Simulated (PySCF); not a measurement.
# 3-amino-1-propanol: geometry, NMR shifts, spin-spin couplings, electronic excitations and core binding energies

What NMR shifts, spin-spin couplings, electronic excitations and core binding energies should 3-amino-1-propanol (`NCCCO`) show?

Programs: PySCF 2.14.0, with density-fitted response routines of our own. Each step states its level of theory. These are calculated values for one molecule in the gas phase, unless marked as measured. Atoms count from 0, in the outputs and in this text.

## Step 1: The molecule as given

14 atoms, charge 0, multiplicity 1; geometry from: MMFF94s.

Bonds of the start (Å): N0–C1 1.46, C1–C2 1.53, C2–C3 1.53, C3–O4 1.42, N0–H5 1.02, N0–H6 1.02, C1–H7 1.10, C1–H8 1.10, C2–H9 1.10, C2–H10 1.10, C3–H11 1.09, C3–H12 1.09, O4–H13 0.98.

## Step 2: Relaxing the molecule at PBE0-D3(BJ)/def2-SVP

What the job is given:

```
{"job": {"xc": "PBE0", "basis": "def2-SVP", "d3": "d3bj", "grid": 1, "kind": "geom"}, "charge": 0, "multiplicity": 1}
N      0.904060     1.203658    -0.639510
C      1.019130    -0.230548    -0.373074
C      0.012459    -0.696338     0.682258
C     -1.440029    -0.513101     0.248104
O     -1.770064     0.865019     0.136381
H      1.169508     1.719628     0.203070
H      1.597258     1.464815    -1.343427
H      2.036037    -0.450956    -0.030577
H      0.860005    -0.781043    -1.306623
H      0.187806    -0.146112     1.615082
H      0.189205    -1.758180     0.889003
H     -1.629047    -0.996513    -0.715761
H     -2.112530    -0.957340     0.988182
H     -1.023798     1.277012    -0.353106
```

**Question.** This job is followed by: GIAO PBE0/pcSseg-1 NMR shielding, non-relativistic, gas phase; B3LYP/pcJ-1 indirect spin-spin coupling, non-relativistic, gas phase; TDDFT CAM-B3LYP/def2-SVPD, vertical, gas phase, core orbitals frozen in the response; GIAO KT3/pcSseg-2 NMR shielding, non-relativistic, gas phase; delta-SCF UKS SCAN, pcX-2 on the ionised atom, pcseg-1 elsewhere, spin-free X2C. Predict these results of the whole session: point group; rotational constants (main isotopes); 13C shifts against TMS (PBE0/pcSseg-1); 1H shifts against TMS (PBE0/pcSseg-1, means over atoms taken as alike); 15N shifts against NH3 (PBE0/pcSseg-1); 17O shifts against H2O (PBE0/pcSseg-1); largest coupling of the table (B3LYP/pcJ-1); lowest singlet (CAM-B3LYP/def2-SVPD); brightest single state of those computed; lowest triplet; vertical ionisation energy (ΔSCF); C1s binding energies, SCAN/pcX-2; N1s binding energies, SCAN/pcX-2; O1s binding energies, SCAN/pcX-2; range of the shift of O4.

**Answer**, as computed:

| quantity | value |
| --- | --- |
| point group | C1 |
| rotational constants (main isotopes) | 7.44, 4.02, 2.91 GHz |
| 13C shifts against TMS (PBE0/pcSseg-1) | 67.5, 47.5, 35.2 ppm |
| 1H shifts against TMS (PBE0/pcSseg-1, means over atoms taken as alike) | 4.91, 3.84, 2.99, 1.36, 0.56 ppm |
| 15N shifts against NH3 (PBE0/pcSseg-1) | 43.0 ppm |
| 17O shifts against H2O (PBE0/pcSseg-1) | 48.8 ppm |
| largest coupling of the table (B3LYP/pcJ-1) | 1J(C,H) C3–H11, 143.3 Hz |
| lowest singlet (CAM-B3LYP/def2-SVPD) | 6.55 eV (189 nm), f = 0.010 |
| brightest single state of those computed | state 8, 8.30 eV, f = 0.054 |
| lowest triplet | 6.26 eV |
| vertical ionisation energy (ΔSCF) | 9.56 eV |
| C1s binding energies, SCAN/pcX-2 | C1 291.75, C3 291.71, C2 290.62 eV |
| N1s binding energies, SCAN/pcX-2 | N0 405.51 eV |
| O1s binding energies, SCAN/pcX-2 | O4 537.55 eV |
| range of the shift of O4 | 48.8 to 60.2 ppm |

In the run at B3LYP/pcJ-1, the largest coupling of the table is C3–H11 (mean over like pairs), 143.3 Hz, of which the Fermi-contact term gives 142.2 Hz. Couplings across rotatable bonds belong to this one conformer; where others are populated, the observed values are averages, and the simulated multiplets take (2 J gauche + J anti)/3 across rotating chain bonds. The first singlet state (HOMO→LUMO 0.58, HOMO−1→LUMO 0.29) lies at 6.55 eV and is weak; of the 10 states computed, the strongest absorption comes from state 8 at 8.30 eV. The lowest triplet lies 0.29 eV below the lowest singlet (triplets in Tamm-Dancoff, singlets in full TDDFT). The orbital energy would give 8.64 eV for ionisation, ΔSCF gives 9.56 eV. The dipole moment, 3.61 D, compares with 2.69 D measured (one conformer here). The C1s levels kept as sound span 1.13 eV, from C2 (sp3 CH2) up to C1 (sp3 CH2 bonded to N). Across the 2 runs the shift of O4 moves most, between 48.8 (PBE0/pcSseg-1) and 60.2 ppm (KT3/pcSseg-2).

**Sources of the measured values.**

From Muller, Mokrushina, Arlt, J. Chem. Eng. Data 57 (2012) 1231, supporting information: dipole moment (phase not stated) 2.69 D.

Cost: 6 timed runs behind this (inputs of 14 atoms) took 9.9 to 87 s of wall time each (median 37 s), on one thread (processor not recorded). Of these: PBE0/pcSseg-1 NMR shielding, 9.9 s; B3LYP/pcJ-1 indirect spin-spin coupling, 26 s; PBE0-D3(BJ)/def2-SVP geometry optimisation, 42 s; KT3/pcSseg-2 NMR shielding, 56 s; TDDFT CAM-B3LYP/def2-SVPD, 87 s. The times give a sense of scale, and aren't a controlled comparison.
